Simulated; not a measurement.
# C₂H₄FNOS: a short trajectory

What does C₂H₄FNOS do in its first 20 fs with a Langevin thermostat, with the temperature set to 1500 K?

Computed with an electronic-structure code, Gaussian basis. Level: PBE/def2-SVP.

## 1. Structure used throughout

The structure was relaxed beforehand with PBE0-D4/def2-TZVP.

SMILES `N/C(S)=C(\O)F`, 10 atoms, charge 0, spin multiplicity 1.

Atoms are counted from 1 here; the program's logs count them from 0.

Bond lengths: N1–C2 1.401 Å, N1–H7 1.011 Å, N1–H8 1.011 Å, C2–S3 1.751 Å, C2–C4 1.332 Å, S3–H9 1.347 Å, C4–O5 1.345 Å, C4–F6 1.334 Å, O5–H10 0.964 Å. Angles: C2–N1–H7 112.3°, C2–N1–H8 112.0°, H7–N1–H8 110.9°, N1–C2–S3 117.1°, N1–C2–C4 122.2°, S3–C2–C4 120.6°, C2–S3–H9 96.0°, C2–C4–O5 123.2°, C2–C4–F6 123.5°, O5–C4–F6 113.2°, C4–O5–H10 109.3°.

## 2. The run

in.yaml

```yaml
crystal:
  periodic: [false, false, false]
  atoms:
    - {symbol: N, position_ang: [-0.079859, -1.313642, -0.557891]}
    - {symbol: C, position_ang: [0.152469, -0.250650, 0.324581]}
    - {symbol: S, position_ang: [0.784262, -0.651419, 1.907948]}
    - {symbol: C, position_ang: [-0.119729, 1.013101, 0.002381]}
    - {symbol: O, position_ang: [-0.600654, 1.378974, -1.199328]}
    - {symbol: F, position_ang: [-0.029306, 2.027846, 0.863460]}
    - {symbol: H, position_ang: [-0.366164, -0.995347, -1.474270]}
    - {symbol: H, position_ang: [0.717238, -1.932765, -0.623253]}
    - {symbol: H, position_ang: [-0.175094, -1.543219, 2.221676]}
    - {symbol: H, position_ang: [-0.200063, 2.216023, -1.462204]}
basis:
  gaussian: {orbitals: def2-SVP}
hamiltonian: {xc: {name: PBE}}
md: {timestep: 1 fs, n_steps: 20, ensemble: nvt_langevin, temperature: 1500, initial_velocities: maxwell_boltzmann, friction: 0.01, seed: 580}
```

Launch:

```bash
> dft run in.yaml --threads 4 --pin off --events-out ev --progress --plain --max-ram 10444MiB
```

The log of the run:

```text
Functional definition: PBE
  name "PBE"
  cite "Perdew, Burke & Ernzerhof, Phys. Rev. Lett. 77, 3865 (1996) doi:10.1103/PhysRevLett.77.3865"
  parent pbe
  parameter kappa = 0.804
  parameter beta = 0.06672455060314922
  exchange = pbe_x(kappa = kappa, mu = beta*pi^2/3)
  correlation = pbe_c(beta = beta)
1216 factors; their error is unknown
mean field evaluation 1: about -19194.8722 eV, gradient 6.8e1 eV
mean field evaluation 2: about -19166.2848 eV, gradient 1.3e2 eV
mean field evaluation 4: about -19203.9379 eV, gradient 1.1e1 eV
mean field evaluation 8: about -19204.2035 eV, gradient 9.4e-2 eV
mean field evaluation 16: about -19204.1303 eV, gradient 2.6e-4 eV
mean field -19204.13027463 eV, -705.7387705656 hartree, gradient 3.1e-5 eV, S^2 0.000000; 0 other end points of the search recorded, 0 dependent functions left out
the calculation of the forces begins
reference -19204.13030336 eV, -705.7387716215 hartree; 28, 28 occupied and 80, 80 virtual orbitals, 1216 factors
md step     0: t =     0.00 fs  T =  1350.0 K  F+E_penalty+E_count = -19204.13027463 eV  E_kin = 1.745010 eV  (30 SCF iters)
these checks for a lower state are left out or cut short: starts, cluster_reference, orbital_swaps, neighbouring_geometries, increment
1216 factors; their error is unknown
mean field -19204.03981743 eV, -705.7354463247 hartree, gradient 8.1e-6 eV, S^2 0.000000; 0 other end points of the search recorded, 0 dependent functions left out
the calculation of the forces begins
reference -19204.03984583 eV, -705.7354473687 hartree; 28, 28 occupied and 80, 80 virtual orbitals, 1216 factors
md step     1: t =     1.00 fs  T =  1257.1 K  F+E_penalty+E_count = -19204.03981743 eV  E_kin = 1.624916 eV  (32 SCF iters)
these checks for a lower state are left out or cut short: starts, cluster_reference, orbital_swaps, neighbouring_geometries, increment
1216 factors; their error is unknown
mean field evaluation 32: about -19203.8829 eV, gradient 8.3e-6 eV
mean field -19203.88290631 eV, -705.7296799475 hartree, gradient 8.4e-6 eV, S^2 0.000000; 0 other end points of the search recorded, 0 dependent functions left out
the calculation of the forces begins
reference -19203.88293461 eV, -705.7296809874 hartree; 28, 28 occupied and 80, 80 virtual orbitals, 1216 factors
md step     2: t =     2.00 fs  T =  1193.0 K  F+E_penalty+E_count = -19203.88290631 eV  E_kin = 1.542060 eV  (32 SCF iters)
these checks for a lower state are left out or cut short: starts, cluster_reference, orbital_swaps, neighbouring_geometries, increment
1216 factors; their error is unknown
mean field -19203.69979553 eV, -705.7229507507 hartree, gradient 9.1e-6 eV, S^2 0.000000; 0 other end points of the search recorded, 0 dependent functions left out
the calculation of the forces begins
reference -19203.69982382 eV, -705.7229517903 hartree; 28, 28 occupied and 80, 80 virtual orbitals, 1216 factors
md step     3: t =     3.00 fs  T =  1093.4 K  F+E_penalty+E_count = -19203.69979553 eV  E_kin = 1.413362 eV  (32 SCF iters)
these checks for a lower state are left out or cut short: starts, cluster_reference, orbital_swaps, neighbouring_geometries, increment
1216 factors; their error is unknown
mean field -19203.48987154 eV, -705.7152361860 hartree, gradient 9.7e-6 eV, S^2 0.000000; 0 other end points of the search recorded, 0 dependent functions left out
the calculation of the forces begins
reference -19203.48989985 eV, -705.7152372266 hartree; 28, 28 occupied and 80, 80 virtual orbitals, 1216 factors
md step     4: t =     4.00 fs  T =   982.5 K  F+E_penalty+E_count = -19203.48987154 eV  E_kin = 1.269949 eV  (32 SCF iters)
these checks for a lower state are left out or cut short: starts, cluster_reference, orbital_swaps, neighbouring_geometries, increment
1216 factors; their error is unknown
mean field -19203.30494052 eV, -705.7084400964 hartree, gradient 1.0e-5 eV, S^2 0.000000; 0 other end points of the search recorded, 0 dependent functions left out
the calculation of the forces begins
reference -19203.30496889 eV, -705.7084411391 hartree; 28, 28 occupied and 80, 80 virtual orbitals, 1216 factors
md step     5: t =     5.00 fs  T =   844.7 K  F+E_penalty+E_count = -19203.30494052 eV  E_kin = 1.091854 eV  (33 SCF iters)
these checks for a lower state are left out or cut short: starts, cluster_reference, orbital_swaps, neighbouring_geometries, increment
1216 factors; their error is unknown
mean field -19203.15965695 eV, -705.7031010239 hartree, gradient 1.1e-5 eV, S^2 0.000000; 0 other end points of the search recorded, 0 dependent functions left out
the calculation of the forces begins
reference -19203.15968538 eV, -705.7031020687 hartree; 28, 28 occupied and 80, 80 virtual orbitals, 1216 factors
md step     6: t =     6.00 fs  T =   777.4 K  F+E_penalty+E_count = -19203.15965695 eV  E_kin = 1.004867 eV  (32 SCF iters)
these checks for a lower state are left out or cut short: starts, cluster_reference, orbital_swaps, neighbouring_geometries, increment
1216 factors; their error is unknown
mean field evaluation 64: about -19203.0556 eV, gradient 2.7e-1 eV
mean field -19203.05573180 eV, -705.6992818451 hartree, gradient 1.1e-5 eV, S^2 0.000000; 0 other end points of the search recorded, 0 dependent functions left out
the calculation of the forces begins
reference -19203.05576010 eV, -705.6992828851 hartree; 28, 28 occupied and 80, 80 virtual orbitals, 1216 factors
md step     7: t =     7.00 fs  T =   717.1 K  F+E_penalty+E_count = -19203.05573180 eV  E_kin = 0.926924 eV  (32 SCF iters)
these checks for a lower state are left out or cut short: starts, cluster_reference, orbital_swaps, neighbouring_geometries, increment
1216 factors; their error is unknown
mean field -19202.99629849 eV, -705.6970977111 hartree, gradient 1.1e-5 eV, S^2 0.000000; 0 other end points of the search recorded, 0 dependent functions left out
the calculation of the forces begins
reference -19202.99632639 eV, -705.6970987364 hartree; 28, 28 occupied and 80, 80 virtual orbitals, 1216 factors
md step     8: t =     8.00 fs  T =   631.1 K  F+E_penalty+E_count = -19202.99629849 eV  E_kin = 0.815814 eV  (32 SCF iters)
these checks for a lower state are left out or cut short: starts, cluster_reference, orbital_swaps, neighbouring_geometries, increment
1216 factors; their error is unknown
mean field -19203.00587243 eV, -705.6974495467 hartree, gradient 1.0e-5 eV, S^2 0.000000; 0 other end points of the search recorded, 0 dependent functions left out
the calculation of the forces begins
reference -19203.00589995 eV, -705.6974505583 hartree; 28, 28 occupied and 80, 80 virtual orbitals, 1216 factors
md step     9: t =     9.00 fs  T =   649.4 K  F+E_penalty+E_count = -19203.00587243 eV  E_kin = 0.839396 eV  (33 SCF iters)
these checks for a lower state are left out or cut short: starts, cluster_reference, orbital_swaps, neighbouring_geometries, increment
1216 factors; their error is unknown
mean field -19203.05270074 eV, -705.6991704556 hartree, gradient 1.1e-5 eV, S^2 0.000000; 0 other end points of the search recorded, 0 dependent functions left out
the calculation of the forces begins
reference -19203.05272815 eV, -705.6991714629 hartree; 28, 28 occupied and 80, 80 virtual orbitals, 1216 factors
md step    10: t =    10.00 fs  T =   718.9 K  F+E_penalty+E_count = -19203.05270074 eV  E_kin = 0.929252 eV  (33 SCF iters)
these checks for a lower state are left out or cut short: starts, cluster_reference, orbital_swaps, neighbouring_geometries, increment
1216 factors; their error is unknown
mean field evaluation 96: about -19203.1167 eV, gradient 1.1e-5 eV
mean field -19203.11665093 eV, -705.7015205818 hartree, gradient 1.1e-5 eV, S^2 0.000000; 0 other end points of the search recorded, 0 dependent functions left out
the calculation of the forces begins
reference -19203.11667838 eV, -705.7015215905 hartree; 28, 28 occupied and 80, 80 virtual orbitals, 1216 factors
md step    11: t =    11.00 fs  T =   865.1 K  F+E_penalty+E_count = -19203.11665093 eV  E_kin = 1.118285 eV  (33 SCF iters)
these checks for a lower state are left out or cut short: starts, cluster_reference, orbital_swaps, neighbouring_geometries, increment
1216 factors; their error is unknown
mean field -19203.20070619 eV, -705.7046095556 hartree, gradient 1.1e-5 eV, S^2 0.000000; 0 other end points of the search recorded, 0 dependent functions left out
the calculation of the forces begins
reference -19203.20073371 eV, -705.7046105670 hartree; 28, 28 occupied and 80, 80 virtual orbitals, 1216 factors
md step    12: t =    12.00 fs  T =   922.6 K  F+E_penalty+E_count = -19203.20070619 eV  E_kin = 1.192555 eV  (33 SCF iters)
these checks for a lower state are left out or cut short: starts, cluster_reference, orbital_swaps, neighbouring_geometries, increment
1216 factors; their error is unknown
mean field -19203.28867701 eV, -705.7078424234 hartree, gradient 1.1e-5 eV, S^2 0.000000; 0 other end points of the search recorded, 0 dependent functions left out
the calculation of the forces begins
reference -19203.28870472 eV, -705.7078434420 hartree; 28, 28 occupied and 80, 80 virtual orbitals, 1216 factors
md step    13: t =    13.00 fs  T =  1054.1 K  F+E_penalty+E_count = -19203.28867701 eV  E_kin = 1.362587 eV  (32 SCF iters)
these checks for a lower state are left out or cut short: starts, cluster_reference, orbital_swaps, neighbouring_geometries, increment
1216 factors; their error is unknown
mean field -19203.34571154 eV, -705.7099384038 hartree, gradient 1.1e-5 eV, S^2 0.000000; 0 other end points of the search recorded, 0 dependent functions left out
the calculation of the forces begins
reference -19203.34573957 eV, -705.7099394339 hartree; 28, 28 occupied and 80, 80 virtual orbitals, 1216 factors
md step    14: t =    14.00 fs  T =  1113.7 K  F+E_penalty+E_count = -19203.34571154 eV  E_kin = 1.439612 eV  (33 SCF iters)
these checks for a lower state are left out or cut short: starts, cluster_reference, orbital_swaps, neighbouring_geometries, increment
1216 factors; their error is unknown
mean field -19203.38757479 eV, -705.7114768500 hartree, gradient 1.1e-5 eV, S^2 0.000000; 0 other end points of the search recorded, 0 dependent functions left out
the calculation of the forces begins
reference -19203.38760300 eV, -705.7114778867 hartree; 28, 28 occupied and 80, 80 virtual orbitals, 1216 factors
md step    15: t =    15.00 fs  T =  1139.9 K  F+E_penalty+E_count = -19203.38757479 eV  E_kin = 1.473424 eV  (32 SCF iters)
these checks for a lower state are left out or cut short: starts, cluster_reference, orbital_swaps, neighbouring_geometries, increment
1216 factors; their error is unknown
mean field evaluation 128: about -19203.4297 eV, gradient 1.6e-4 eV
mean field -19203.42969108 eV, -705.7130245952 hartree, gradient 1.1e-5 eV, S^2 0.000000; 0 other end points of the search recorded, 0 dependent functions left out
the calculation of the forces begins
reference -19203.42971914 eV, -705.7130256262 hartree; 28, 28 occupied and 80, 80 virtual orbitals, 1216 factors
md step    16: t =    16.00 fs  T =  1234.9 K  F+E_penalty+E_count = -19203.42969108 eV  E_kin = 1.596286 eV  (32 SCF iters)
these checks for a lower state are left out or cut short: starts, cluster_reference, orbital_swaps, neighbouring_geometries, increment
1216 factors; their error is unknown
mean field -19203.45696099 eV, -705.7140267458 hartree, gradient 1.1e-5 eV, S^2 0.000000; 0 other end points of the search recorded, 0 dependent functions left out
the calculation of the forces begins
reference -19203.45698869 eV, -705.7140277637 hartree; 28, 28 occupied and 80, 80 virtual orbitals, 1216 factors
md step    17: t =    17.00 fs  T =  1271.1 K  F+E_penalty+E_count = -19203.45696099 eV  E_kin = 1.643035 eV  (32 SCF iters)
these checks for a lower state are left out or cut short: starts, cluster_reference, orbital_swaps, neighbouring_geometries, increment
1216 factors; their error is unknown
mean field -19203.40741613 eV, -705.7122060056 hartree, gradient 1.0e-5 eV, S^2 0.000000; 0 other end points of the search recorded, 0 dependent functions left out
the calculation of the forces begins
reference -19203.40744356 eV, -705.7122070136 hartree; 28, 28 occupied and 80, 80 virtual orbitals, 1216 factors
1216 factors; their error is unknown
mean field evaluation 160: about -19203.4074 eV, gradient 6.1e-2 eV
mean field -19203.40741613 eV, -705.7122060056 hartree, gradient 2.3e-5 eV, S^2 0.000000; 1 other end points of the search recorded, 0 dependent functions left out
the calculation of the forces begins
reference -19203.40744356 eV, -705.7122070136 hartree; 28, 28 occupied and 80, 80 virtual orbitals, 1216 factors
md step    18: t =    18.00 fs  T =  1244.1 K  F+E_penalty+E_count = -19203.40741613 eV  E_kin = 1.608137 eV  (32 SCF iters)
these checks for a lower state are left out or cut short: starts, cluster_reference, orbital_swaps, neighbouring_geometries, increment
1216 factors; their error is unknown
mean field -19203.29135103 eV, -705.7079406919 hartree, gradient 9.6e-6 eV, S^2 0.000000; 0 other end points of the search recorded, 0 dependent functions left out
the calculation of the forces begins
reference -19203.29137836 eV, -705.7079416963 hartree; 28, 28 occupied and 80, 80 virtual orbitals, 1216 factors
md step    19: t =    19.00 fs  T =  1145.0 K  F+E_penalty+E_count = -19203.29135103 eV  E_kin = 1.480009 eV  (32 SCF iters)
these checks for a lower state are left out or cut short: starts, cluster_reference, orbital_swaps, neighbouring_geometries, increment
1216 factors; their error is unknown
mean field -19203.19564970 eV, -705.7044237328 hartree, gradient 9.0e-6 eV, S^2 0.000000; 0 other end points of the search recorded, 0 dependent functions left out
the calculation of the forces begins
reference -19203.19567709 eV, -705.7044247396 hartree; 28, 28 occupied and 80, 80 virtual orbitals, 1216 factors
1216 factors; their error is unknown
mean field evaluation 192: about -19203.2748 eV, gradient 2.0e-1 eV
mean field -19203.19564970 eV, -705.7044237328 hartree, gradient 1.8e-5 eV, S^2 0.000000; 1 other end points of the search recorded, 0 dependent functions left out
the calculation of the forces begins
reference -19203.19567709 eV, -705.7044247396 hartree; 28, 28 occupied and 80, 80 virtual orbitals, 1216 factors
md step    20: t =    20.00 fs  T =  1124.2 K  F+E_penalty+E_count = -19203.19564970 eV  E_kin = 1.453201 eV  (33 SCF iters)
Total energy: -19203.19567709 eV, -705.7044247396 hartree
Atom 0 at    -0.093983    -1.286790    -0.603093 Å, force     0.663543    -0.849371     1.101395 eV/Å
Atom 1 at    -0.009440    -0.242129     0.280108 Å, force     1.052270     1.633006     3.707272 eV/Å
Atom 2 at     0.636160    -0.763607     1.957234 Å, force    -1.353289    -1.176174    -1.240712 eV/Å
Atom 3 at    -0.000022     1.104448     0.022265 Å, force    -1.373108    -0.413570    -2.476873 eV/Å
Atom 4 at    -0.419396     1.257582    -1.317076 Å, force    -0.893004    -0.600716     1.603967 eV/Å
Atom 5 at    -0.062295     2.217877     0.807639 Å, force     0.172382    -1.303764    -0.485396 eV/Å
Atom 6 at    -0.424048    -1.102976    -1.514690 Å, force    -0.881444     0.887248    -1.528941 eV/Å
Atom 7 at     0.885576    -1.513552    -0.678730 Å, force     0.853839    -1.271324    -0.483544 eV/Å
Atom 8 at    -0.025052    -2.039306     1.816018 Å, force     0.700743     1.387291     0.366420 eV/Å
Atom 9 at    -0.054217     1.986217    -1.783933 Å, force     1.058068     1.707373    -0.563588 eV/Å
Dipole moment:     0.169043    -0.017881    -0.587553 e Å
```

Wall time 24 s (4 threads of Arm Neoverse V1, shared host); peak memory 0.48 GiB.

## 3. Frames and traces

One row in 1; energies are counted from the first frame:

```
time (fs)  T (K)  potential (meV)  N1–C2 (Å)
      0.0   1350              0.0      1.401
      1.0   1257             90.5      1.450
      2.0   1193            247.4      1.493
      3.0   1093            430.5      1.532
      4.0    982            640.4      1.564
      5.0    845            825.3      1.590
      6.0    777            970.6      1.611
      7.0    717           1074.5      1.625
      8.0    631           1134.0      1.634
      9.0    649           1124.4      1.635
     10.0    719           1077.6      1.631
     11.0    865           1013.6      1.621
     12.0    923            929.6      1.608
     13.0   1054            841.6      1.589
     14.0   1114            784.6      1.565
     15.0   1140            742.7      1.535
     16.0   1235            700.6      1.502
     17.0   1271            673.3      1.469
     18.0   1244            722.9      1.435
     19.0   1145            838.9      1.402
     20.0   1124            934.6      1.371
```

Positions (Å) and forces (eV/Å) at 20.0 fs:

```xyz
10

N    -0.094   -1.287   -0.603    0.664   -0.849    1.101
C    -0.009   -0.242    0.280    1.052    1.633    3.707
S     0.636   -0.764    1.957   -1.353   -1.176   -1.241
C     0.000    1.104    0.022   -1.373   -0.414   -2.477
O    -0.419    1.258   -1.317   -0.893   -0.601    1.604
F    -0.062    2.218    0.808    0.172   -1.304   -0.485
H    -0.424   -1.103   -1.515   -0.881    0.887   -1.529
H     0.886   -1.514   -0.679    0.854   -1.271   -0.484
H    -0.025   -2.039    1.816    0.701    1.387    0.366
H    -0.054    1.986   -1.784    1.058    1.707   -0.564
```

## 4. Outcome

| quantity | value |
| --- | --- |
| length | 20 steps of 1.0 fs |
| temperature, first and last frame | 1350, 1124 K |
| temperature, second half | mean 1076 K, from 719 to 1271 K |
| swing of the potential | 1134 meV |
| range of N1–C2 | 1.371 to 1.635 Å |

**Reading.** The temperature starts at 1350 K and ranges from 631 to 1350 K; in so small a system it swings widely. N1–C2 swings most, by 0.26 Å; no bond breaks. A run of 20 fs gives no averages.
